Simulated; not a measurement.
# SiPHF (doublet): PBE, r2SCAN, PBE0, B3LYP, wB97M-V, B2PLYP, RPA-PBE over vertical spin and charge gaps, cc-pVDZ, part 2 of 3

Gaussian basis; cc-pVDZ, all electrons in the functionals, frozen cores in the correlation of double hybrids and RPA.

### 13 PBE0, charge 1, triplet

Contents of in.yaml:

```yaml
crystal:
  periodic: [false, false, false]
  atoms:
    - {symbol: F, position_ang: [0.000000, -0.492171, 1.709375]}
    - {symbol: P, position_ang: [0.000000, 0.394562, 0.384582]}
    - {symbol: Si, position_ang: [0.000000, -0.162443, -1.614899]}
    - {symbol: H, position_ang: [0.000000, 1.678340, 0.960284]}
basis:
  gaussian: {orbitals: cc-pVDZ}
total_charge: 1
magnetization: {spin_polarized: true, initial_magnetization: 2}
hamiltonian: {xc: {name: PBE0}}
output: {forces: true, orbitals: {seedname: orbitals}}
```

Command:

```bash
> dft run in.yaml --threads 1 --pin off --events-out ev --progress --plain --max-ram 4096MiB --backend cpu
```

The program printed:

```text
Functional definition: PBE0
  name "PBE0"
  cite "Adamo & Barone, J. Chem. Phys. 110, 6158 (1999) doi:10.1063/1.478522"
  cite "Perdew, Burke & Ernzerhof, Phys. Rev. Lett. 77, 3865 (1996) doi:10.1103/PhysRevLett.77.3865"
  parent pbe
  parameter a = 0.25
  parameter kappa = 0.804
  parameter beta = 0.06672455060314922
  exchange = (1 - a)*pbe_x(kappa = kappa, mu = beta*pi^2/3) + a*exact_x
  correlation = pbe_c(beta = beta)
549 factors; integrals over basis functions are off by at most 1.3e-3 eV
mean field evaluation 1: about -19869.0979 eV, gradient 5.0e1 eV
mean field evaluation 2: about -19682.2271 eV, gradient 1.7e2 eV
mean field evaluation 4: about -19878.8430 eV, gradient 5.2e0 eV
mean field evaluation 8: about -19879.1502 eV, gradient 5.3e-1 eV
mean field evaluation 16: about -19879.1530 eV, gradient 8.8e-4 eV
mean field -19879.15301016 eV, -730.5453985497 hartree, gradient 7.6e-5 eV, S^2 2.012824; 1 other end points of the search recorded, 0 dependent functions left out
the calculation of the forces begins
reference -19879.15303201 eV, -730.5453993523 hartree; 20, 18 occupied and 35, 37 virtual orbitals, 549 factors
Total energy: -19879.15303201 eV, -730.5453993523 hartree
Atom 0 at     0.000000    -0.492171     1.709375 Å, force     0.000000    -0.170877     0.061070 eV/Å
Atom 1 at     0.000000     0.394562     0.384582 Å, force    -0.000000     0.595978     2.599241 eV/Å
Atom 2 at     0.000000    -0.162443    -1.614899 Å, force    -0.000000    -0.850957    -2.819274 eV/Å
Atom 3 at     0.000000     1.678340     0.960284 Å, force     0.000000     0.425856     0.158964 eV/Å
Dipole moment:     0.000000     0.373322    -0.496512 e Å
```

Run time: 2 s. Hardware: 1 thread of AMD EPYC 7R13, shared host.

From the report: ⟨S²⟩ of the determinant 2.013 (pure triplet: 2.00).

From charge 0, doublet: +207.5 kcal/mol.

### 14 B3LYP, charge 0, doublet

Edit in.yaml of step 13 so:

```diff
@@ -9,5 +9,3 @@
   gaussian: {orbitals: cc-pVDZ}
-total_charge: 1
-magnetization: {spin_polarized: true, initial_magnetization: 2}
-hamiltonian: {xc: {name: PBE0}}
-output: {forces: true, orbitals: {seedname: orbitals}}
+magnetization: {spin_polarized: true, initial_magnetization: 1}
+hamiltonian: {xc: {name: B3LYP}}
```

Same command.

The program printed, shortened:

```text
Functional definition: B3LYP
  name "B3LYP"
  cite "Stephens, Devlin, Chabalowski & Frisch, J. Phys. Chem. 98, 11623 (1994) doi:10.1021/j100096a001"
  cite "Becke, Phys. Rev. A 38, 3098 (1988) doi:10.1103/PhysRevA.38.3098"
  cite "Lee, Yang & Parr, Phys. Rev. B 37, 785 (1988) doi:10.1103/PhysRevB.37.785"
  cite "Vosko, Wilk & Nusair, Can. J. Phys. 58, 1200 (1980) doi:10.1139/p80-159"
[...]
549 factors; integrals over basis functions are off by at most 1.3e-3 eV
[...]
mean field -19898.45546094 eV, -731.2547505322 hartree, gradient 8.7e-5 eV, S^2 0.755912; 0 other end points of the search recorded, 0 dependent functions left out
reference -19898.45565292 eV, -731.2547575872 hartree; 20, 19 occupied and 35, 36 virtual orbitals, 549 factors
Total energy: -19898.45565292 eV, -731.2547575872 hartree
```

Run time: 2 s. Hardware: 1 thread of AMD EPYC 7R13, shared host.

From the report: ⟨S²⟩ of the determinant 0.756 (pure doublet: 0.75).

### 15 B3LYP, charge 0, quartet

Edit in.yaml of step 14 so:

```diff
@@ -9,3 +9,3 @@
   gaussian: {orbitals: cc-pVDZ}
-magnetization: {spin_polarized: true, initial_magnetization: 1}
+magnetization: {spin_polarized: true, initial_magnetization: 3}
 hamiltonian: {xc: {name: B3LYP}}
```

The command is unchanged.

The program printed, shortened:

```text
Functional definition: B3LYP
  name "B3LYP"
  cite "Stephens, Devlin, Chabalowski & Frisch, J. Phys. Chem. 98, 11623 (1994) doi:10.1021/j100096a001"
  cite "Becke, Phys. Rev. A 38, 3098 (1988) doi:10.1103/PhysRevA.38.3098"
  cite "Lee, Yang & Parr, Phys. Rev. B 37, 785 (1988) doi:10.1103/PhysRevB.37.785"
  cite "Vosko, Wilk & Nusair, Can. J. Phys. 58, 1200 (1980) doi:10.1139/p80-159"
[...]
549 factors; integrals over basis functions are off by at most 1.3e-3 eV
[...]
mean field -19895.83798246 eV, -731.1585599721 hartree, gradient 2.6e-5 eV, S^2 3.763486; 2 other end points of the search recorded, 0 dependent functions left out
reference -19895.83816554 eV, -731.1585667000 hartree; 21, 18 occupied and 34, 37 virtual orbitals, 549 factors
Total energy: -19895.83816554 eV, -731.1585667000 hartree
```

Run time: 1.9 s. Hardware: 1 thread of AMD EPYC 7R13, shared host.

From the report: ⟨S²⟩ of the determinant 3.763 (pure quartet: 3.75).

From charge 0, doublet: +60.4 kcal/mol.

### 16 B3LYP, charge 1, singlet

Edit in.yaml of step 15 so:

```diff
@@ -9,3 +9,4 @@
   gaussian: {orbitals: cc-pVDZ}
-magnetization: {spin_polarized: true, initial_magnetization: 3}
+total_charge: 1
+magnetization: {spin_polarized: true, initial_magnetization: 0}
 hamiltonian: {xc: {name: B3LYP}}
```

Launched as before.

The program printed, shortened:

```text
Functional definition: B3LYP
  name "B3LYP"
  cite "Stephens, Devlin, Chabalowski & Frisch, J. Phys. Chem. 98, 11623 (1994) doi:10.1021/j100096a001"
  cite "Becke, Phys. Rev. A 38, 3098 (1988) doi:10.1103/PhysRevA.38.3098"
  cite "Lee, Yang & Parr, Phys. Rev. B 37, 785 (1988) doi:10.1103/PhysRevB.37.785"
  cite "Vosko, Wilk & Nusair, Can. J. Phys. 58, 1200 (1980) doi:10.1139/p80-159"
[...]
549 factors; integrals over basis functions are off by at most 1.3e-3 eV
[...]
mean field -19890.14454132 eV, -730.9493298694 hartree, gradient 1.5e-5 eV, S^2 0.000000; 2 other end points of the search recorded, 0 dependent functions left out
reference -19890.14472457 eV, -730.9493366037 hartree; 19, 19 occupied and 36, 36 virtual orbitals, 549 factors
Total energy: -19890.14472457 eV, -730.9493366037 hartree
```

Wall time 2.4 s (1 thread of AMD EPYC 7R13, shared host).

From the report: ⟨S²⟩ of the determinant 0.000 (pure singlet: 0.00).

From charge 0, doublet: +191.7 kcal/mol.

### 17 B3LYP, charge 1, triplet

Edit in.yaml of step 16 so:

```diff
@@ -10,3 +10,3 @@
 total_charge: 1
-magnetization: {spin_polarized: true, initial_magnetization: 0}
+magnetization: {spin_polarized: true, initial_magnetization: 2}
 hamiltonian: {xc: {name: B3LYP}}
```

The command is unchanged.

The program printed, shortened:

```text
Functional definition: B3LYP
  name "B3LYP"
  cite "Stephens, Devlin, Chabalowski & Frisch, J. Phys. Chem. 98, 11623 (1994) doi:10.1021/j100096a001"
  cite "Becke, Phys. Rev. A 38, 3098 (1988) doi:10.1103/PhysRevA.38.3098"
  cite "Lee, Yang & Parr, Phys. Rev. B 37, 785 (1988) doi:10.1103/PhysRevB.37.785"
  cite "Vosko, Wilk & Nusair, Can. J. Phys. 58, 1200 (1980) doi:10.1139/p80-159"
[...]
549 factors; integrals over basis functions are off by at most 1.3e-3 eV
[...]
mean field -19889.46230921 eV, -730.9242583016 hartree, gradient 3.3e-5 eV, S^2 2.008495; 2 other end points of the search recorded, 0 dependent functions left out
reference -19889.46249976 eV, -730.9242653044 hartree; 20, 18 occupied and 35, 37 virtual orbitals, 549 factors
Total energy: -19889.46249976 eV, -730.9242653044 hartree
```

Run time: 1.8 s. Hardware: 1 thread of AMD EPYC 7R13, shared host.

From the report: ⟨S²⟩ of the determinant 2.008 (pure triplet: 2.00).

From charge 0, doublet: +207.4 kcal/mol.

### 18 wB97M-V, charge 0, doublet

Edit in.yaml of step 17 so:

```diff
@@ -9,4 +9,4 @@
   gaussian: {orbitals: cc-pVDZ}
-total_charge: 1
-magnetization: {spin_polarized: true, initial_magnetization: 2}
-hamiltonian: {xc: {name: B3LYP}}
+magnetization: {spin_polarized: true, initial_magnetization: 1}
+hamiltonian: {xc: {name: wB97M-V}}
+output: {orbitals: {seedname: orbitals}}
```

Same command.

The program printed, shortened:

```text
Functional definition: wB97M-V
  name "wB97M-V"
  cite "Mardirossian & Head-Gordon, J. Chem. Phys. 144, 214110 (2016) doi:10.1063/1.4952647"
  cite "Becke, J. Chem. Phys. 107, 8554 (1997) doi:10.1063/1.475007"
  cite "Vydrov & Van Voorhis, J. Chem. Phys. 133, 244103 (2010) doi:10.1063/1.3521275"
  # Of w^i u^j: cxij and so on, Table III.
[...]
  gx(w, u) = 1 - cx + cx01*u + cx10*w
[...]
549 factors; integrals over basis functions are off by at most 1.3e-3 eV
156 factors; integrals over basis functions are off by at most 1.3e-5 eV
[...]
mean field -19895.72769811 eV, -731.1545070970 hartree, gradient 7.4e-5 eV, S^2 0.755201; 0 other end points of the search recorded, 0 dependent functions left out
reference -19895.72772775 eV, -731.1545081860 hartree; 20, 19 occupied and 35, 36 virtual orbitals, 549 factors
Total energy: -19895.72772775 eV, -731.1545081860 hartree
```

Wall time 7.5 s (1 thread of AMD EPYC 7R13, shared host); peak memory 0.26 GiB.

From the report: ⟨S²⟩ of the determinant 0.755 (pure doublet: 0.75).

### 19 wB97M-V, charge 0, quartet

Edit in.yaml of step 18 so:

```diff
@@ -9,3 +9,3 @@
   gaussian: {orbitals: cc-pVDZ}
-magnetization: {spin_polarized: true, initial_magnetization: 1}
+magnetization: {spin_polarized: true, initial_magnetization: 3}
 hamiltonian: {xc: {name: wB97M-V}}
```

Same command.

The program printed, shortened:

```text
Functional definition: wB97M-V
  name "wB97M-V"
  cite "Mardirossian & Head-Gordon, J. Chem. Phys. 144, 214110 (2016) doi:10.1063/1.4952647"
  cite "Becke, J. Chem. Phys. 107, 8554 (1997) doi:10.1063/1.475007"
  cite "Vydrov & Van Voorhis, J. Chem. Phys. 133, 244103 (2010) doi:10.1063/1.3521275"
  # Of w^i u^j: cxij and so on, Table III.
[...]
  gx(w, u) = 1 - cx + cx01*u + cx10*w
[...]
549 factors; integrals over basis functions are off by at most 1.3e-3 eV
156 factors; integrals over basis functions are off by at most 1.3e-5 eV
[...]
mean field -19893.01856006 eV, -731.0549481098 hartree, gradient 3.1e-5 eV, S^2 3.755747; 1 other end points of the search recorded, 0 dependent functions left out
reference -19893.01858897 eV, -731.0549491722 hartree; 21, 18 occupied and 34, 37 virtual orbitals, 549 factors
Total energy: -19893.01858897 eV, -731.0549491722 hartree
```

Wall time 7 s (1 thread of AMD EPYC 7R13, shared host); peak memory 0.26 GiB.

From the report: ⟨S²⟩ of the determinant 3.756 (pure quartet: 3.75).

From charge 0, doublet: +62.5 kcal/mol.

### 20 wB97M-V, charge 1, singlet

Edit in.yaml of step 19 so:

```diff
@@ -9,4 +9,5 @@
   gaussian: {orbitals: cc-pVDZ}
-magnetization: {spin_polarized: true, initial_magnetization: 3}
+total_charge: 1
+magnetization: {spin_polarized: true, initial_magnetization: 0}
 hamiltonian: {xc: {name: wB97M-V}}
-output: {orbitals: {seedname: orbitals}}
+output: {forces: true, orbitals: {seedname: orbitals}}
```

Launched as before.

The program printed, shortened:

```text
Functional definition: wB97M-V
  name "wB97M-V"
  cite "Mardirossian & Head-Gordon, J. Chem. Phys. 144, 214110 (2016) doi:10.1063/1.4952647"
  cite "Becke, J. Chem. Phys. 107, 8554 (1997) doi:10.1063/1.475007"
  cite "Vydrov & Van Voorhis, J. Chem. Phys. 133, 244103 (2010) doi:10.1063/1.3521275"
  # Of w^i u^j: cxij and so on, Table III.
[...]
  gx(w, u) = 1 - cx + cx01*u + cx10*w
[...]
Total energy: -19887.61014093 eV, -730.8561923727 hartree
Atom 0 at     0.000000    -0.492171     1.709375 Å, force    -0.000000    -0.566256    -0.124790 eV/Å
Atom 1 at     0.000000     0.394562     0.384582 Å, force     0.000000     0.732611     2.302651 eV/Å
Atom 2 at     0.000000    -0.162443    -1.614899 Å, force     0.000000    -0.548505    -1.766526 eV/Å
Atom 3 at     0.000000     1.678340     0.960284 Å, force     0.000000     0.382150    -0.411335 eV/Å
Dipole moment:     0.000000     0.265412    -0.794031 e Å
```

It took 8.5 s on 1 thread of AMD EPYC 7R13, shared host; peak memory 0.26 GiB.

From the report: ⟨S²⟩ of the determinant 0.000 (pure singlet: 0.00).

From charge 0, doublet: +187.2 kcal/mol.

### 21 wB97M-V, charge 1, triplet

Edit in.yaml of step 20 so:

```diff
@@ -10,3 +10,3 @@
 total_charge: 1
-magnetization: {spin_polarized: true, initial_magnetization: 0}
+magnetization: {spin_polarized: true, initial_magnetization: 2}
 hamiltonian: {xc: {name: wB97M-V}}
```

Launched as before.

The program printed:

```text
Functional definition: wB97M-V
  name "wB97M-V"
  cite "Mardirossian & Head-Gordon, J. Chem. Phys. 144, 214110 (2016) doi:10.1063/1.4952647"
  cite "Becke, J. Chem. Phys. 107, 8554 (1997) doi:10.1063/1.475007"
  cite "Vydrov & Van Voorhis, J. Chem. Phys. 133, 244103 (2010) doi:10.1063/1.3521275"
  # Of w^i u^j: cxij and so on, Table III.
  parameter omega = 0.3/bohr
  parameter cx = 0.15
  parameter cx01 = 1.007
  parameter cx10 = 0.259
  parameter css00 = 0.443
  parameter css04 = -1.437
  parameter css10 = -4.535
  parameter css20 = -3.390
  parameter css43 = 4.278
  parameter cos00 = 1.000
  parameter cos10 = 1.358
  parameter cos20 = 2.924
  parameter cos21 = -8.812
  parameter cos60 = -1.390
  parameter cos61 = 9.142
  parameter b = 6.0
  parameter c = 0.01
  gx(w, u) = 1 - cx + cx01*u + cx10*w
  gss(w, u) = css00 + css04*u^4 + css10*w + css20*w^2 + css43*w^4*u^3
  gos(w, u) = cos00 + cos10*w + (cos20 + cos21*u)*w^2 + (cos60 + cos61*u)*w^6
  exchange = spin_sum(e_x_unif_sr(omega)*gx(b97_w, b97_u_x)) + cx*exact_x_sr(omega) + exact_x_lr(omega)
  correlation = spin_sum(e_c_pw_mod_same_spin*gss(b97_w, b97_u_same))
      + integral(e_c_pw_mod_opposite_spin*gos(b97_w_opposite, b97_u_opposite)) + vv10(b, c)
549 factors; integrals over basis functions are off by at most 1.3e-3 eV
156 factors; integrals over basis functions are off by at most 1.3e-5 eV
mean field evaluation 1: about -19878.1192 eV, gradient 4.7e1 eV
mean field evaluation 2: about -19844.1096 eV, gradient 1.1e2 eV
mean field evaluation 4: about -19886.6943 eV, gradient 2.2e0 eV
mean field evaluation 8: about -19886.8265 eV, gradient 3.0e-1 eV
mean field evaluation 16: about -19886.8311 eV, gradient 1.9e-3 eV
mean field -19886.83109585 eV, -730.8275629940 hartree, gradient 3.5e-5 eV, S^2 2.003850; 0 other end points of the search recorded, 0 dependent functions left out
the calculation of the forces begins
reference -19886.83112610 eV, -730.8275641060 hartree; 20, 18 occupied and 35, 37 virtual orbitals, 549 factors
Total energy: -19886.83112610 eV, -730.8275641060 hartree
Atom 0 at     0.000000    -0.492171     1.709375 Å, force    -0.000000    -0.157505     0.025329 eV/Å
Atom 1 at     0.000000     0.394562     0.384582 Å, force    -0.000000     0.732982     2.627871 eV/Å
Atom 2 at     0.000000    -0.162443    -1.614899 Å, force     0.000000    -0.862831    -2.776301 eV/Å
Atom 3 at     0.000000     1.678340     0.960284 Å, force     0.000000     0.287353     0.123102 eV/Å
Dipole moment:     0.000000     0.361673    -0.521218 e Å
```

It took 8 s on 1 thread of AMD EPYC 7R13, shared host; peak memory 0.26 GiB.

From the report: ⟨S²⟩ of the determinant 2.004 (pure triplet: 2.00).

From charge 0, doublet: +205.2 kcal/mol.

### 22 B2PLYP, charge 0, doublet

Edit in.yaml of step 21 so:

```diff
@@ -9,5 +9,4 @@
   gaussian: {orbitals: cc-pVDZ}
-total_charge: 1
-magnetization: {spin_polarized: true, initial_magnetization: 2}
-hamiltonian: {xc: {name: wB97M-V}}
-output: {forces: true, orbitals: {seedname: orbitals}}
+magnetization: {spin_polarized: true, initial_magnetization: 1}
+hamiltonian: {xc: {name: B2PLYP}}
+correlation: {electrons: outside_noble_gas}
```

Launched as before.

The program printed, shortened:

```text
Functional definition: B2PLYP
  name "B2PLYP"
  cite "Grimme, J. Chem. Phys. 124, 034108 (2006) doi:10.1063/1.2148954"
  cite "Becke, Phys. Rev. A 38, 3098 (1988) doi:10.1103/PhysRevA.38.3098"
  cite "Lee, Yang & Parr, Phys. Rev. B 37, 785 (1988) doi:10.1103/PhysRevB.37.785"
[...]
549 factors; integrals over basis functions are off by at most 1.3e-3 eV
[...]
mean field -19885.05750944 eV, -730.7623848957 hartree, gradient 7.5e-6 eV, S^2 0.764271; 2 other end points of the search recorded, 0 dependent functions left out
11 core orbitals not correlated: weight in the atoms' cores, before any rotation towards them, 1.000 or more for the frozen orbitals, at most 0.000 for the correlated occupied ones
reference -19885.05763049 eV, -730.7623893444 hartree; 9, 8 occupied and 35, 36 virtual orbitals, 549 factors
second order -12.62366894 eV of doubles, -0.00000000 eV of singles
Total energy: -19888.46602111 eV, -730.8876453892 hartree
```

It took 2.8 s on 1 thread of AMD EPYC 7R13, shared host.

From the report: ⟨S²⟩ of the determinant 0.764 (pure doublet: 0.75).

(Part 2 of 3 ends here.)
